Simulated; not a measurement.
# H₃S+ (triplet): one geometry, many settings at distance S1–H3 = 2.113 Å

What do other methods and options give for H₃S+ (triplet) at this geometry, and how long do they take?

Program: an electronic-structure code, Gaussian basis. Level of theory: the settings change from run to run. These are calculated values, not measurements.

14 further runs of the same task are left out: 7 that didn't finish, 7 set aside as unsound or not needed.

**1. What is computed**

The geometry derives from a PBE0/def2-TZVP stationary point (not a proven minimum). One bond is set to the value named and the two fragments are kept rigid.

4 atoms, charge 1, spin multiplicity 3.

Atoms are counted from 1 here; the program's logs count them from 0.

Bond lengths: S1–H2 1.357 Å, S1–H4 1.520 Å. Angles: H2–S1–H4 89.9°.

Coordinates:

```
atom   x (Å)    y (Å)    z (Å)
  S1  0.0000  -0.0391  -0.0170
  H2  0.0000   1.3184  -0.0170
  H3  0.0000  -0.0365   2.0960
  H4  0.0000  -0.0372  -1.5372
```

**2. HF/def2-mTZVP**

The input, in.yaml:

```yaml
crystal:
  periodic: [false, false, false]
  atoms:
    - {symbol: S, position_ang: [0.000000, -0.039125, -0.017030]}
    - {symbol: H, position_ang: [0.000000, 1.318355, -0.017030]}
    - {symbol: H, position_ang: [0.000000, -0.036469, 2.095968]}
    - {symbol: H, position_ang: [0.000000, -0.037214, -1.537157]}
basis:
  gaussian: {orbitals: def2-mTZVP}
total_charge: 1
magnetization: {spin_polarized: false, initial_magnetization: 2}
hamiltonian: {xc: hf}
output: {orbitals: {seedname: orbitals}}
```

Command:

```console
> dft run in.yaml --threads 1 --pin off --events-out ev --progress --plain --max-ram 2393MiB
```

Log:

```text
Functional definition: HF
  name "HF"
  cite "Fock, Z. Phys. 61, 126 (1930) doi:10.1007/BF01340294"
  parent pbe
  exchange = exact_x
  correlation = 0
303 factors; integrals over basis functions are off by at most 8.6e-4 eV
mean field evaluation 1: about -10851.3666 eV, gradient 1.0e1 eV
mean field evaluation 2: about -10851.3687 eV, gradient 1.0e1 eV
mean field evaluation 4: about -10852.4753 eV, gradient 1.5e0 eV
mean field evaluation 8: about -10852.5014 eV, gradient 5.8e-4 eV
mean field -10852.50137228 eV, -398.8220693417 hartree, gradient 1.6e-5 eV, S^2 2.000000; 0 other end points of the search recorded, 0 dependent functions left out
reference -10852.50137228 eV, -398.8220693417 hartree; 10, 8 occupied and 21, 23 virtual orbitals, 303 factors
Total energy: -10852.50137228 eV, -398.8220693417 hartree
```

Run time: 0.15 s. Hardware: 1 thread of Arm Neoverse V1, shared host.

**3. CCSDT on ROHF/6-31G**

Edit in.yaml of step 2 so:

```diff
@@ -8,6 +8,5 @@
 basis:
-  gaussian: {orbitals: def2-mTZVP}
+  gaussian: {orbitals: 6-31G}
 total_charge: 1
 magnetization: {spin_polarized: false, initial_magnetization: 2}
-hamiltonian: {xc: hf}
-output: {orbitals: {seedname: orbitals}}
+correlation: {method: ccsdt, electrons: outside_noble_gas}
```

The command is unchanged.

Log (excerpt; [...] marks lines left out):

```text
Functional definition: HF
  name "HF"
  cite "Fock, Z. Phys. 61, 126 (1930) doi:10.1007/BF01340294"
  parent pbe
[...]
385 factors; integrals over basis functions are off by at most 7.1e-8 eV
[...]
mean field -10850.49496693 eV, -398.7483353049 hartree, gradient 1.9e-6 eV, S^2 2.000000; 1 other end points of the search recorded, 0 dependent functions left out
determinant -10850.49496693 eV, -398.7483353049 hartree, with singles and doubles -10852.42279390 eV, -398.8191816396 hartree
determinant -10847.50429866 eV, -398.6384302734 hartree, with singles and doubles -10849.30505762 eV, -398.7046069443 hartree
5 core orbitals not correlated: weight in the atoms' cores, before any rotation towards them, 1.000 or more for the frozen orbitals, at most 0.000 for the correlated occupied ones
reference -10850.49496693 eV, -398.7483353049 hartree; 5, 3 occupied and 9, 11 virtual orbitals, 385 factors
second order -1.38664090 eV of doubles, -0.02882457 eV of singles
cycle   1  -1.73069136 eV  change   -3.1e-1 eV  update   5.2e-2
[...]
cycle  14  -1.94779429 eV  change   -7.3e-7 eV  update   5.2e-7
Total energy: -10852.44276122 eV, -398.8199154248 hartree
```

It took 1 s on 1 thread of Arm Neoverse V1, shared host.

From the report: correlation -1.9478 eV; T1 0.017; largest double amplitude 0.08.

**4. CCSD on UHF/6-31G**

Edit in.yaml of step 3 so:

```diff
@@ -8,5 +8,5 @@
 basis:
-  gaussian: {orbitals: 6-31G}
+  gaussian: {orbitals: 6-31G, point_charges: [{charge: -0.50, position_ang: [4.069, 0.367, 0.086]}]}
 total_charge: 1
-magnetization: {spin_polarized: false, initial_magnetization: 2}
-correlation: {method: ccsdt, electrons: outside_noble_gas}
+magnetization: {spin_polarized: true, initial_magnetization: 2}
+correlation: {method: ccsd, electrons: outside_noble_gas}
```

Same command.

Log (excerpt; [...] marks lines left out):

```text
Functional definition: HF
  name "HF"
  cite "Fock, Z. Phys. 61, 126 (1930) doi:10.1007/BF01340294"
  parent pbe
[...]
236 factors; integrals over basis functions are off by at most 3.3e-4 eV
[...]
mean field -10852.29219029 eV, -398.8143820454 hartree, gradient 2.5e-6 eV, S^2 2.008169; 1 other end points of the search recorded, 0 dependent functions left out
determinant -10852.29219029 eV, -398.8143820454 hartree, with singles and doubles -10854.17242239 eV, -398.8834793005 hartree
determinant -10849.25404980 eV, -398.7027324416 hartree, with singles and doubles -10850.95260220 eV, -398.7651530909 hartree
5 core orbitals not correlated: weight in the atoms' cores, before any rotation towards them, 1.000 or more for the frozen orbitals, at most 0.000 for the correlated occupied ones
reference -10852.29219029 eV, -398.8143820454 hartree; 5, 3 occupied and 9, 11 virtual orbitals, 236 factors
second order -1.37500756 eV of doubles, -0.00000000 eV of singles
cycle   1  -1.88028554 eV  change   -5.3e-5 eV  update   7.7e-4
[...]
cycle   7  -1.88073175 eV  change   -5.7e-6 eV  update   3.2e-6
Total energy: -10854.17292204 eV, -398.8834976625 hartree
```

Wall time 0.24 s (1 thread of Arm Neoverse V1, shared host).

From the report: ⟨S²⟩ of the determinant 2.008 (pure triplet: 2.00); correlation -1.8807 eV; T1 0.011; largest double amplitude 0.08.

**5. HF/6-31G**

Edit in.yaml of step 4 so:

```diff
@@ -8,5 +8,6 @@
 basis:
-  gaussian: {orbitals: 6-31G, point_charges: [{charge: -0.50, position_ang: [4.069, 0.367, 0.086]}]}
+  gaussian: {orbitals: 6-31G}
 total_charge: 1
 magnetization: {spin_polarized: true, initial_magnetization: 2}
-correlation: {method: ccsd, electrons: outside_noble_gas}
+hamiltonian: {xc: hf}
+output: {forces: true, orbitals: {seedname: orbitals}}
```

The command is unchanged.

Log (excerpt; [...] marks lines left out):

```text
Functional definition: HF
  name "HF"
  cite "Fock, Z. Phys. 61, 126 (1930) doi:10.1007/BF01340294"
  parent pbe
[...]
236 factors; integrals over basis functions are off by at most 3.3e-4 eV
[...]
mean field -10850.54512968 eV, -398.7501787520 hartree, gradient 2.3e-5 eV, S^2 2.008188; 0 other end points of the search recorded, 0 dependent functions left out
[...]
reference -10850.54512968 eV, -398.7501787520 hartree; 10, 8 occupied and 9, 11 virtual orbitals, 236 factors
Total energy: -10850.54512968 eV, -398.7501787520 hartree
Atom 0 at     0.000000    -0.039125    -0.017030 Å, force    -0.000000     0.207435    -3.802965 eV/Å
Atom 1 at     0.000000     1.318355    -0.017030 Å, force    -0.000000     0.241607     0.486867 eV/Å
Atom 2 at     0.000000    -0.036469     2.095968 Å, force     0.000000    -0.004000     1.100381 eV/Å
Atom 3 at     0.000000    -0.037214    -1.537157 Å, force     0.000000    -0.445042     2.215717 eV/Å
Dipole moment:    -0.000000     0.335687    -0.402221 e Å
```

It took 0.15 s on 1 thread of Arm Neoverse V1, shared host.

From the report: ⟨S²⟩ of the determinant 2.008 (pure triplet: 2.00).

**6. CCSDT(Q) on ROHF/def2-SVP**

Edit in.yaml of step 5 so:

```diff
@@ -8,6 +8,6 @@
 basis:
-  gaussian: {orbitals: 6-31G}
+  gaussian: {orbitals: def2-SVP, fitting: {mean_field: def2-universal-jkfit}}
 total_charge: 1
-magnetization: {spin_polarized: true, initial_magnetization: 2}
-hamiltonian: {xc: hf}
-output: {forces: true, orbitals: {seedname: orbitals}}
+magnetization: {spin_polarized: false, initial_magnetization: 2}
+correlation: {method: ccsdt_q, electrons: outside_noble_gas}
+output: {forces: true}
```

The command is unchanged.

Log (excerpt; [...] marks lines left out):

```text
Functional definition: HF
  name "HF"
  cite "Fock, Z. Phys. 61, 126 (1930) doi:10.1007/BF01340294"
  parent pbe
[...]
182 factors; integrals over basis functions are off by at most 5.7e-1 eV
[...]
mean field -10849.14855073 eV, -398.6988554222 hartree, gradient 2.0e-6 eV, S^2 2.000000; 1 other end points of the search recorded, 0 dependent functions left out
[...]
determinant -10849.14855073 eV, -398.6988554222 hartree, with singles and doubles -10853.29861873 eV, -398.8513676084 hartree
determinant -10845.88128813 eV, -398.5787857366 hartree, with singles and doubles -10850.04193366 eV, -398.7316866393 hartree
5 core orbitals not correlated: weight in the atoms' cores, before any rotation towards them, 1.000 or more for the frozen orbitals, at most 0.000 for the correlated occupied ones
reference -10849.14855073 eV, -398.6988554222 hartree; 5, 3 occupied and 23, 25 virtual orbitals, 182 factors
second order -3.33531667 eV of doubles, -0.09519806 eV of singles
cycle   1  -3.94321103 eV  change   -5.1e-1 eV  update   5.6e-2
[...]
cycle  15  -4.26241539 eV  change   -5.7e-7 eV  update   5.1e-7
perturbative correction -0.00396345 eV, -0.0001456540 hartree
[...]
Total energy: -10853.41492956 eV, -398.8556419524 hartree
Atom 0 at     0.000000    -0.039125    -0.017030 Å, force     0.000000    -0.101409    -2.924089 eV/Å
Atom 1 at     0.000000     1.318355    -0.017030 Å, force     0.000000     0.172591     0.174128 eV/Å
Atom 2 at     0.000000    -0.036469     2.095968 Å, force     0.000000     0.036826     0.494457 eV/Å
Atom 3 at     0.000000    -0.037214    -1.537157 Å, force    -0.000000    -0.108007     2.255504 eV/Å
Dipole moment:    -0.000000     0.236977    -0.264818 e Å
```

Wall time 32 s (1 thread of Arm Neoverse V1, shared host); peak memory 0.43 GiB.

From the report: correlation -4.2664 eV; T1 0.021; largest double amplitude 0.08.

**7. All runs side by side**

Where basis and cores are those of an earlier FCI/6-31G run (-10852.4438 eV), and the state is the same kind, the miss against it is given.

```
                                    level         correlated  functions  energy (eV)  from FCI (meV)    time
                            HF/def2-mTZVP                            31  -10852.5014                  0.15 s
                      CCSDT on ROHF/6-31G  outside noble gas         19  -10852.4428             1.1     1 s
CCSD on UHF/6-31G (beside a point charge)  outside noble gas         19  -10854.1729                  0.24 s
                                 HF/6-31G                            19  -10850.5451          1898.7  0.15 s
                CCSDT(Q) on ROHF/def2-SVP  outside noble gas         33  -10853.4149                    32 s
```

**8. What came out**

| quantity | value |
| --- | --- |
| runs | 5 |
| quickest | HF/def2-mTZVP, 0.15 s |
| slowest | CCSDT(Q) on ROHF/def2-SVP, 32 s |

**Reading.** Total energies in different bases, with other cores or another treatment of relativity can't be set against each other. CCSDT(Q) on ROHF/def2-SVP took 213 times as long as HF/def2-mTZVP; the jobs differ in more than the method. Hartree-Fock, CASSCF and CASCI lack dynamic correlation by design.
